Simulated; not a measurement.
**SbH3: one molecule under many settings**

Aim: run SbH3 under a spread of inputs, and see what each costs and gives.

Program: an electronic-structure code, Gaussian basis. Level of theory: the settings change from run to run. These are calculated values, not measurements.

5 further runs of the same task are left out: 2 that didn't finish, 3 set aside as unsound or not needed.

## 1. The molecule

The geometry comes from an earlier relaxation with PBE-D4 in a triple-zeta def2 set; it is a stationary point. Sb takes a core potential in def2 sets; no spin-orbit term is included.

4 atoms, charge 0, spin multiplicity 1.

Atoms are counted from 1 here; the program's logs count them from 0.

Bond lengths: Sb1–H2 1.724 Å, Sb1–H3 1.724 Å, Sb1–H4 1.724 Å. Angles: H2–Sb1–H3 90.6°, H2–Sb1–H4 90.6°, H3–Sb1–H4 90.6°.

As a file:

```mol
H3Sb
  3D, bonds by distance, orders not assigned

  4  3  0  0  0  0  0  0  0  0999 V2000
   -0.0053    0.0055    0.7389 Sb  0  0
    1.4165   -0.0299   -0.2359 H   0  0
   -0.6812    1.2374   -0.2604 H   0  0
   -0.7300   -1.2130   -0.2426 H   0  0
  1  2  8  0
  1  3  8  0
  1  4  8  0
M  END
```

## 2. rPW86-PBE/def2-mTZVP

Options: D3(BJ) with three-body dispersion, the search for lower states set to off.

Input file in.yaml:

```yaml
crystal:
  periodic: [false, false, false]
  atoms:
    - {symbol: Sb, position_ang: [-0.005344, 0.005462, 0.738926]}
    - {symbol: H, position_ang: [1.416503, -0.029903, -0.235875]}
    - {symbol: H, position_ang: [-0.681192, 1.237419, -0.260405]}
    - {symbol: H, position_ang: [-0.729967, -1.212978, -0.242647]}
basis:
  gaussian: {orbitals: def2-mTZVP}
hamiltonian: {xc: {name: rPW86-PBE}, dispersion: d3bjatm}
scf: {lower_state_search: off}
output: {forces: true}
```

Command:

```sh
> dft run in.yaml --threads 2 --pin off --events-out ev --progress --plain --max-ram 4352MiB
```

The program printed:

```text
Functional definition: rPW86-PBE
  name "rPW86-PBE"
  cite "Murray, Lee & Langreth, J. Chem. Theory Comput. 5, 2754 (2009) doi:10.1021/ct900365q"
  cite "Perdew, Burke & Ernzerhof, Phys. Rev. Lett. 77, 3865 (1996) doi:10.1103/PhysRevLett.77.3865"
  parent pbe
  exchange = rpw86_x
  correlation = pbe_c
these checks for a lower state are left out or cut short: stability, starts, cluster_reference, orbital_swaps, neighbouring_geometries, increment
504 factors; their error is unknown
mean field evaluation 1: about -6591.6509 eV, gradient 1.3e1 eV
mean field evaluation 2: about -6591.6297 eV, gradient 1.3e1 eV
mean field evaluation 4: about -6592.3794 eV, gradient 7.7e-1 eV
mean field evaluation 8: about -6592.3699 eV, gradient 2.7e-3 eV
mean field evaluation 16: about -6592.3699 eV, gradient 4.6e-6 eV
mean field -6592.36992588 eV, -242.2651263074 hartree, gradient 4.6e-6 eV, S^2 0.000000; 0 other end points of the search recorded, 0 dependent functions left out
the calculation of the forces begins
reference -6592.37002064 eV, -242.2651297897 hartree; 13, 13 occupied and 32, 32 virtual orbitals, 504 factors
Total energy: -6592.41397867 eV, -242.2667452173 hartree
Atom 0 at    -0.005344     0.005462     0.738926 Å, force    -0.002234     0.002244     0.303504 eV/Å
Atom 1 at     1.416503    -0.029903    -0.235875 Å, force     0.140717    -0.003527    -0.100154 eV/Å
Atom 2 at    -0.681192     1.237419    -0.260405 Å, force    -0.066830     0.121800    -0.102553 eV/Å
Atom 3 at    -0.729967    -1.212978    -0.242647 Å, force    -0.071653    -0.120517    -0.100797 eV/Å
Dipole moment:    -0.000844     0.000863     0.116732 e Å
Checks for a lower state left out: stability, starts, cluster_reference, orbital_swaps, neighbouring_geometries, increment
```

Wall time 0.45 s (2 threads of Intel Xeon 6975P-C, shared host).

Largest force 0.304 eV/Å, dipole 0.56 D.

## 3. PBE0-DH/def2-mTZVPP

Set apart from the defaults: charge -1, multiplicity 2.

Changes to in.yaml since step 2:

```diff
@@ -8,5 +8,7 @@
 basis:
-  gaussian: {orbitals: def2-mTZVP}
-hamiltonian: {xc: {name: rPW86-PBE}, dispersion: d3bjatm}
-scf: {lower_state_search: off}
+  gaussian: {orbitals: def2-mTZVPP}
+total_charge: -1
+magnetization: {spin_polarized: true, initial_magnetization: 1}
+hamiltonian: {xc: {name: PBE0-DH}}
+scf: {omitted_lower_state_checks: [starts]}
 output: {forces: true}
```

The command is unchanged.

The program printed:

```text
Functional definition: PBE0-DH
  name "PBE0-DH"
  cite "Brémond & Adamo, J. Chem. Phys. 135, 024106 (2011) doi:10.1063/1.3604569"
  cite "Perdew, Burke & Ernzerhof, Phys. Rev. Lett. 77, 3865 (1996) doi:10.1103/PhysRevLett.77.3865"
  parameter a = 1/2
  parameter c = 1/8
  exchange = (1 - a)*pbe_x + a*exact_x
  correlation = (1 - c)*pbe_c + c*(mp2_os + mp2_ss)
these checks for a lower state are left out or cut short: starts
553 factors; integrals over basis functions are off by at most 9.5e-4 eV
mean field evaluation 1: about -6579.9914 eV, gradient 8.9e0 eV
mean field evaluation 2: about -6580.0440 eV, gradient 8.9e0 eV
mean field evaluation 4: about -6580.4421 eV, gradient 5.5e-1 eV
mean field evaluation 8: about -6580.4462 eV, gradient 2.8e-2 eV
mean field evaluation 16: about -6580.4462 eV, gradient 2.0e-4 eV
mean field evaluation 32: about -6580.4513 eV, gradient 7.1e-4 eV
mean field -6580.45126036 eV, -241.8271234280 hartree, gradient 2.7e-6 eV, S^2 0.757341; 0 other end points of the search recorded, 0 dependent functions left out
4 core orbitals not correlated: weight in the atoms' cores, before any rotation towards them, 1.000 or more for the frozen orbitals, at most 0.000 for the correlated occupied ones
reference -6580.45127946 eV, -241.8271241302 hartree; 10, 9 occupied and 37, 38 virtual orbitals, 553 factors
second order -6.07788229 eV of doubles, -0.00000000 eV of singles
the calculation of the forces begins
WARN: the results are in doubt because the forces break the atoms' symmetry
Total energy: -6581.21101475 eV, -241.8550438870 hartree
Atom 0 at    -0.005344     0.005462     0.738926 Å, force    -0.966951     1.741052     2.057569 eV/Å
Atom 1 at     1.416503    -0.029903    -0.235875 Å, force     0.646436    -0.735825    -1.140138 eV/Å
Atom 2 at    -0.681192     1.237419    -0.260405 Å, force     0.037630    -0.068878     0.223251 eV/Å
Atom 3 at    -0.729967    -1.212978    -0.242647 Å, force     0.282885    -0.936349    -1.140682 eV/Å
Dipole moment:     0.045718    -0.082839    -0.006979 e Å
In doubt: the forces break the atoms' symmetry
Checks for a lower state left out: starts
```

Run time: 1.8 s. Hardware: 2 threads of Intel Xeon 6975P-C, shared host.

Largest force 2.864 eV/Å, ⟨S²⟩ 0.757. The log holds a warning on this run.

## 4. wB97M-V/def2-mTZVP

Set apart from the defaults: coordinates scaled by 0.96.

Input file in.yaml:

```yaml
crystal:
  periodic: [false, false, false]
  atoms:
    - {symbol: Sb, position_ang: [-0.005130, 0.005244, 0.709369]}
    - {symbol: H, position_ang: [1.359842, -0.028707, -0.226440]}
    - {symbol: H, position_ang: [-0.653944, 1.187922, -0.249988]}
    - {symbol: H, position_ang: [-0.700768, -1.164459, -0.232941]}
basis:
  gaussian: {orbitals: def2-mTZVP}
hamiltonian: {xc: {name: wB97M-V}}
scf: {omitted_lower_state_checks: [starts]}
output: {forces: true}
```

The command is unchanged.

The program printed:

```text
Functional definition: wB97M-V
  name "wB97M-V"
  cite "Mardirossian & Head-Gordon, J. Chem. Phys. 144, 214110 (2016) doi:10.1063/1.4952647"
  cite "Becke, J. Chem. Phys. 107, 8554 (1997) doi:10.1063/1.475007"
  cite "Vydrov & Van Voorhis, J. Chem. Phys. 133, 244103 (2010) doi:10.1063/1.3521275"
  # Of w^i u^j: cxij and so on, Table III.
  parameter omega = 0.3/bohr
  parameter cx = 0.15
  parameter cx01 = 1.007
  parameter cx10 = 0.259
  parameter css00 = 0.443
  parameter css04 = -1.437
  parameter css10 = -4.535
  parameter css20 = -3.390
  parameter css43 = 4.278
  parameter cos00 = 1.000
  parameter cos10 = 1.358
  parameter cos20 = 2.924
  parameter cos21 = -8.812
  parameter cos60 = -1.390
  parameter cos61 = 9.142
  parameter b = 6.0
  parameter c = 0.01
  gx(w, u) = 1 - cx + cx01*u + cx10*w
  gss(w, u) = css00 + css04*u^4 + css10*w + css20*w^2 + css43*w^4*u^3
  gos(w, u) = cos00 + cos10*w + (cos20 + cos21*u)*w^2 + (cos60 + cos61*u)*w^6
  exchange = spin_sum(e_x_unif_sr(omega)*gx(b97_w, b97_u_x)) + cx*exact_x_sr(omega) + exact_x_lr(omega)
  correlation = spin_sum(e_c_pw_mod_same_spin*gss(b97_w, b97_u_same))
      + integral(e_c_pw_mod_opposite_spin*gos(b97_w_opposite, b97_u_opposite)) + vv10(b, c)
these checks for a lower state are left out or cut short: starts
523 factors; integrals over basis functions are off by at most 2.9e-4 eV
151 factors; integrals over basis functions are off by at most 3.7e-5 eV
mean field evaluation 1: about -6584.0438 eV, gradient 4.7e0 eV
mean field evaluation 2: about -6584.1461 eV, gradient 1.2e0 eV
mean field evaluation 4: about -6584.1550 eV, gradient 9.3e-2 eV
mean field evaluation 8: about -6584.1560 eV, gradient 2.9e-3 eV
mean field -6584.15595612 eV, -241.9632684862 hartree, gradient 1.9e-5 eV, S^2 0.000000; 0 other end points of the search recorded, 0 dependent functions left out
the calculation of the forces begins
reference -6584.15600028 eV, -241.9632701090 hartree; 13, 13 occupied and 32, 32 virtual orbitals, 523 factors
Total energy: -6584.15600028 eV, -241.9632701090 hartree
Atom 0 at    -0.005130     0.005244     0.709369 Å, force    -0.008926     0.009040     1.222830 eV/Å
Atom 1 at     1.359842    -0.028707    -0.226440 Å, force     0.708666    -0.017022    -0.402443 eV/Å
Atom 2 at    -0.653944     1.187922    -0.249988 Å, force    -0.337708     0.615059    -0.414622 eV/Å
Atom 3 at    -0.700768    -1.164459    -0.232941 Å, force    -0.362033    -0.607076    -0.405765 eV/Å
Dipole moment:    -0.000383     0.000392     0.053041 e Å
Checks for a lower state left out: starts
```

Run time: 0.95 s. Hardware: 2 threads of Intel Xeon 6975P-C, shared host.

Largest force 1.223 eV/Å, dipole 0.25 D.

## 5. CAM-B3LYP/def2-SVP

This run has multiplicity 3, finite nuclei.

Input file in.yaml:

```yaml
crystal:
  periodic: [false, false, false]
  atoms:
    - {symbol: Sb, position_ang: [-0.005344, 0.005462, 0.738926]}
    - {symbol: H, position_ang: [1.416503, -0.029903, -0.235875]}
    - {symbol: H, position_ang: [-0.681192, 1.237419, -0.260405]}
    - {symbol: H, position_ang: [-0.729967, -1.212978, -0.242647]}
basis:
  gaussian: {orbitals: def2-SVP, nuclear_model: gaussian}
magnetization: {spin_polarized: true, initial_magnetization: 2}
hamiltonian: {xc: {name: CAM-B3LYP}}
scf: {omitted_lower_state_checks: [starts]}
```

Launched as before.

The program printed:

```text
Functional definition: CAM-B3LYP
  name "CAM-B3LYP"
  cite "Yanai, Tew & Handy, Chem. Phys. Lett. 393, 51 (2004) doi:10.1016/j.cplett.2004.06.011"
  cite "Iikura, Tsuneda, Yanai & Hirao, J. Chem. Phys. 115, 3540 (2001) doi:10.1063/1.1383587"
  cite "Becke, Phys. Rev. A 38, 3098 (1988) doi:10.1103/PhysRevA.38.3098"
  cite "Lee, Yang & Parr, Phys. Rev. B 37, 785 (1988) doi:10.1103/PhysRevB.37.785"
  cite "Vosko, Wilk & Nusair, Can. J. Phys. 58, 1200 (1980) doi:10.1139/p80-159"
  parameter alpha = 0.19
  parameter beta = 0.46
  parameter omega = 0.33/bohr
  parameter ac = 0.81
  # Exact exchange under (alpha + beta erf(omega r))/r, Becke's under what is left of 1/r.
  exchange = (1 - alpha - beta)*b88_x + beta*b88_x_sr(omega) + alpha*exact_x + beta*exact_x_lr(omega)
  correlation = (1 - ac)*vwn5_c + ac*lyp_c
these checks for a lower state are left out or cut short: starts
487 factors; integrals over basis functions are off by at most 5.3e-4 eV
146 factors; integrals over basis functions are off by at most 5.6e-6 eV
mean field evaluation 1: about -6579.5341 eV, gradient 6.0e0 eV
mean field evaluation 2: about -6579.8201 eV, gradient 3.0e0 eV
mean field evaluation 4: about -6579.8848 eV, gradient 6.6e-1 eV
mean field evaluation 8: about -6579.9314 eV, gradient 1.3e-1 eV
mean field evaluation 16: about -6579.9343 eV, gradient 1.3e-3 eV
mean field evaluation 32: about -6579.9343 eV, gradient 2.1e-5 eV
mean field -6579.93430514 eV, -241.8081256742 hartree, gradient 5.3e-6 eV, S^2 2.006215; 0 other end points of the search recorded, 0 dependent functions left out
reference -6579.93440466 eV, -241.8081293315 hartree; 14, 12 occupied and 27, 29 virtual orbitals, 487 factors
Total energy: -6579.93440466 eV, -241.8081293315 hartree
Checks for a lower state left out: starts
```

It took 0.85 s on 2 threads of Intel Xeon 6975P-C, shared host.

⟨S²⟩ 2.006.

## 6. PBE0/def2-SVPD

Set apart from the defaults: multiplicity 3.

Changes to in.yaml since step 5:

```diff
@@ -8,5 +8,5 @@
 basis:
-  gaussian: {orbitals: def2-SVP, nuclear_model: gaussian}
+  gaussian: {orbitals: def2-SVPD}
 magnetization: {spin_polarized: true, initial_magnetization: 2}
-hamiltonian: {xc: {name: CAM-B3LYP}}
-scf: {omitted_lower_state_checks: [starts]}
+hamiltonian: {xc: {name: PBE0}}
+output: {forces: true}
```

Launched as before.

The program printed:

```text
Functional definition: PBE0
  name "PBE0"
  cite "Adamo & Barone, J. Chem. Phys. 110, 6158 (1999) doi:10.1063/1.478522"
  cite "Perdew, Burke & Ernzerhof, Phys. Rev. Lett. 77, 3865 (1996) doi:10.1103/PhysRevLett.77.3865"
  parent pbe
  parameter a = 0.25
  parameter kappa = 0.804
  parameter beta = 0.06672455060314922
  exchange = (1 - a)*pbe_x(kappa = kappa, mu = beta*pi^2/3) + a*exact_x
  correlation = pbe_c(beta = beta)
652 factors; integrals over basis functions are off by at most 3.4e-4 eV
mean field evaluation 1: about -6580.1124 eV, gradient 7.1e0 eV
mean field evaluation 2: about -6580.3562 eV, gradient 5.7e0 eV
mean field evaluation 4: about -6580.6157 eV, gradient 7.2e-1 eV
mean field evaluation 8: about -6580.6373 eV, gradient 9.5e-2 eV
mean field evaluation 16: about -6580.6385 eV, gradient 1.1e-3 eV
mean field evaluation 32: about -6580.6385 eV, gradient 2.7e-8 eV
mean field evaluation 64: about -6580.6385 eV, gradient 9.3e-3 eV
mean field -6580.63850255 eV, -241.8340044516 hartree, gradient 4.7e-9 eV, S^2 2.006814; 6 other end points of the search recorded, 0 dependent functions left out
the calculation of the forces begins
reference -6580.63852985 eV, -241.8340054549 hartree; 14, 12 occupied and 42, 44 virtual orbitals, 652 factors
Total energy: -6580.63852985 eV, -241.8340054549 hartree
Atom 0 at    -0.005344     0.005462     0.738926 Å, force    -2.387788     0.049115     0.219041 eV/Å
Atom 1 at     1.416503    -0.029903    -0.235875 Å, force     1.997885    -0.048260    -1.172010 eV/Å
Atom 2 at    -0.681192     1.237419    -0.260405 Å, force     0.206144     0.561909     0.472409 eV/Å
Atom 3 at    -0.729967    -1.212978    -0.242647 Å, force     0.183759    -0.562763     0.480560 eV/Å
Dipole moment:     0.050394    -0.000477     0.072650 e Å
```

Run time: 2.5 s. Hardware: 2 threads of Intel Xeon 6975P-C, shared host.

Largest force 2.398 eV/Å, dipole 0.42 D, ⟨S²⟩ 2.007.

## 7. r2SCAN50/def2-mTZVPP

Set apart from the defaults: unrestricted orbitals, a grid of angular degree 23.

Changes to in.yaml since step 6:

```diff
@@ -8,5 +8,6 @@
 basis:
-  gaussian: {orbitals: def2-SVPD}
-magnetization: {spin_polarized: true, initial_magnetization: 2}
-hamiltonian: {xc: {name: PBE0}}
+  gaussian: {orbitals: def2-mTZVPP, final_grid: {core_spheres: 8, valence_spheres: 7, degree: 23}}
+magnetization: {spin_polarized: true, initial_magnetization: 0}
+hamiltonian: {xc: {name: r2SCAN50}}
+scf: {omitted_lower_state_checks: [starts]}
 output: {forces: true}
```

Launched as before.

The program printed:

```text
Functional definition: r2SCAN50
  name "r2SCAN50"
  cite "Bursch, Neugebauer, Ehlert & Grimme, J. Chem. Phys. 156, 134105 (2022) doi:10.1063/5.0086040"
  cite "Furness, Kaplan, Ning, Perdew & Sun, J. Phys. Chem. Lett. 11, 8208 (2020) doi:10.1021/acs.jpclett.0c02405"
  cite "Furness, Kaplan, Ning, Perdew & Sun, J. Phys. Chem. Lett. 11, 9248 (2020) doi:10.1021/acs.jpclett.0c03077"
  parent r2scan
  parameter a = 0.5
  parameter k0 = 0.174
  parameter k1 = 0.065
  parameter a1 = 4.9479
  exchange = (1 - a)*r2scan_x(k0 = k0, k1 = k1, a1 = a1) + a*exact_x
  correlation = r2scan_c
these checks for a lower state are left out or cut short: starts
553 factors; integrals over basis functions are off by at most 9.5e-4 eV
mean field evaluation 1: about -6586.4868 eV, gradient 2.3e0 eV
mean field evaluation 2: about -6586.5307 eV, gradient 5.9e-1 eV
mean field evaluation 4: about -6586.5603 eV, gradient 6.4e-1 eV
mean field evaluation 8: about -6586.5634 eV, gradient 6.2e-3 eV
mean field -6586.56337249 eV, -242.0517394061 hartree, gradient 1.6e-5 eV, S^2 0.000000; 0 other end points of the search recorded, 0 dependent functions left out
the calculation of the forces begins
reference -6586.56338154 eV, -242.0517397387 hartree; 13, 13 occupied and 38, 38 virtual orbitals, 553 factors
Total energy: -6586.56338154 eV, -242.0517397387 hartree
Atom 0 at    -0.005344     0.005462     0.738926 Å, force     0.006901    -0.007007    -0.947896 eV/Å
Atom 1 at     1.416503    -0.029903    -0.235875 Å, force    -0.375974     0.009754     0.313230 eV/Å
Atom 2 at    -0.681192     1.237419    -0.260405 Å, force     0.178093    -0.325102     0.319679 eV/Å
Atom 3 at    -0.729967    -1.212978    -0.242647 Å, force     0.190980     0.322355     0.314987 eV/Å
Dipole moment:    -0.000346     0.000348     0.046999 e Å
Checks for a lower state left out: starts
```

Run time: 0.6 s. Hardware: 2 threads of Intel Xeon 6975P-C, shared host.

Largest force 0.948 eV/Å, dipole 0.23 D, ⟨S²⟩ 0.000.

## 8. HSE06/def2-mTZVPP

Options: charge +1, multiplicity 2, restricted open-shell orbitals, atoms shaken by 0.08 Å, D4 dispersion, the search for lower states set to off.

Input file in.yaml:

```yaml
crystal:
  periodic: [false, false, false]
  atoms:
    - {symbol: Sb, position_ang: [-0.024838, 0.118140, 0.600119]}
    - {symbol: H, position_ang: [1.356171, -0.092236, -0.224351]}
    - {symbol: H, position_ang: [-0.510132, 1.191240, -0.289562]}
    - {symbol: H, position_ang: [-0.686000, -1.281841, -0.186900]}
basis:
  gaussian: {orbitals: def2-mTZVPP}
total_charge: 1
magnetization: {spin_polarized: false, initial_magnetization: 1}
hamiltonian: {xc: {name: HSE06}, dispersion: d4}
scf: {lower_state_search: off}
output: {forces: true}
```

Launched as before.

The program printed:

```text
Functional definition: HSE06
  name "HSE06"
  cite "Heyd, Scuseria & Ernzerhof, J. Chem. Phys. 118, 8207 (2003) doi:10.1063/1.1564060"
  cite "Krukau, Vydrov, Izmaylov & Scuseria, J. Chem. Phys. 125, 224106 (2006) doi:10.1063/1.2404663"
  cite "Heyd & Scuseria, J. Chem. Phys. 120, 7274 (2004) doi:10.1063/1.1668634"
  cite "Ernzerhof & Perdew, J. Chem. Phys. 109, 3313 (1998) doi:10.1063/1.476928"
  cite "Perdew, Burke & Ernzerhof, Phys. Rev. Lett. 77, 3865 (1996) doi:10.1103/PhysRevLett.77.3865"
  parent pbe
  parameter a = 0.25
  parameter omega = 0.11/bohr
  # The whole range is PBE's own exchange, as in plane waves. The composition of these papers is wPBEh.
  exchange = pbe_x - a*pbe_x_sr(omega) + a*exact_x_sr(omega)
  correlation = pbe_c
these checks for a lower state are left out or cut short: stability, starts, cluster_reference, orbital_swaps, neighbouring_geometries, increment
553 factors; integrals over basis functions are off by at most 8.7e-4 eV
44 factors; integrals over basis functions are off by at most 8.3e-7 eV
mean field evaluation 1: about -6574.8725 eV, gradient 1.2e1 eV
mean field evaluation 2: about -6574.8865 eV, gradient 1.2e1 eV
mean field evaluation 4: about -6575.4747 eV, gradient 8.1e-1 eV
mean field evaluation 8: about -6575.4779 eV, gradient 1.5e-2 eV
mean field evaluation 16: about -6575.4779 eV, gradient 6.4e-7 eV
mean field -6575.47793330 eV, -241.6443570298 hartree, gradient 8.8e-7 eV, S^2 0.750000; 0 other end points of the search recorded, 0 dependent functions left out
the calculation of the forces begins
reference -6575.47797010 eV, -241.6443583822 hartree; 13, 12 occupied and 38, 39 virtual orbitals, 553 factors
Total energy: -6575.49776196 eV, -241.6450857197 hartree
Atom 0 at    -0.024838     0.118140     0.600119 Å, force     0.824478    -4.533075     1.293130 eV/Å
Atom 1 at     1.356171    -0.092236    -0.224351 Å, force     1.571951    -0.014070     0.188292 eV/Å
Atom 2 at    -0.510132     1.191240    -0.289562 Å, force    -2.148059     4.194967    -2.439105 eV/Å
Atom 3 at    -0.686000    -1.281841    -0.186900 Å, force    -0.248370     0.352178     0.957682 eV/Å
Dipole moment:    -0.020605     0.017386     0.010097 e Å
Checks for a lower state left out: stability, starts, cluster_reference, orbital_swaps, neighbouring_geometries, increment
```

Wall time 0.55 s (2 threads of Intel Xeon 6975P-C, shared host).

Largest force 5.307 eV/Å.

## 9. wB97/def2-SVP

Input file in.yaml:

```yaml
crystal:
  periodic: [false, false, false]
  atoms:
    - {symbol: Sb, position_ang: [-0.005344, 0.005462, 0.738926]}
    - {symbol: H, position_ang: [1.416503, -0.029903, -0.235875]}
    - {symbol: H, position_ang: [-0.681192, 1.237419, -0.260405]}
    - {symbol: H, position_ang: [-0.729967, -1.212978, -0.242647]}
basis:
  gaussian: {orbitals: def2-SVP}
hamiltonian: {xc: {name: wB97}}
scf: {omitted_lower_state_checks: [starts]}
```

Launched as before.

The program printed:

```text
Functional definition: wB97
  name "wB97"
  cite "Chai & Head-Gordon, J. Chem. Phys. 128, 084106 (2008) doi:10.1063/1.2834918"
  cite "Becke, J. Chem. Phys. 107, 8554 (1997) doi:10.1063/1.475007"
  parameter omega = 0.4/bohr
  parameter cx1 = 1.13116
  parameter cx2 = -2.74915
  parameter cx3 = 12.0900
  parameter cx4 = -5.71642
  parameter css1 = -2.55352
  parameter css2 = 11.8926
  parameter css3 = -26.9452
  parameter css4 = 17.0927
  parameter cos1 = 3.99051
  parameter cos2 = -17.0066
  parameter cos3 = 1.07292
  parameter cos4 = 8.88211
  # The coefficients of nought are those of the uniform gas.
  exchange = spin_sum(e_x_unif_sr(omega)*poly(b97_u_x, 1, cx1, cx2, cx3, cx4)) + exact_x_lr(omega)
  correlation = spin_sum(e_c_pw_same_spin*poly(b97_u_same, 1, css1, css2, css3, css4))
      + integral(e_c_pw_opposite_spin*poly(b97_u_opposite, 1, cos1, cos2, cos3, cos4))
these checks for a lower state are left out or cut short: starts
490 factors; their error is unknown
163 factors; integrals over basis functions are off by at most 1.8e-5 eV
mean field evaluation 1: about -6586.4471 eV, gradient 4.8e0 eV
mean field evaluation 2: about -6586.5706 eV, gradient 1.3e0 eV
mean field evaluation 4: about -6586.5816 eV, gradient 8.7e-2 eV
mean field evaluation 8: about -6586.5671 eV, gradient 1.0e-3 eV
mean field -6586.56714545 eV, -242.0518780596 hartree, gradient 1.8e-5 eV, S^2 0.000000; 0 other end points of the search recorded, 0 dependent functions left out
reference -6586.56713834 eV, -242.0518777984 hartree; 13, 13 occupied and 28, 28 virtual orbitals, 490 factors
Total energy: -6586.56713834 eV, -242.0518777984 hartree
Checks for a lower state left out: starts
```

It took 0.45 s on 2 threads of Intel Xeon 6975P-C, shared host.

[end of part 1 of 2]
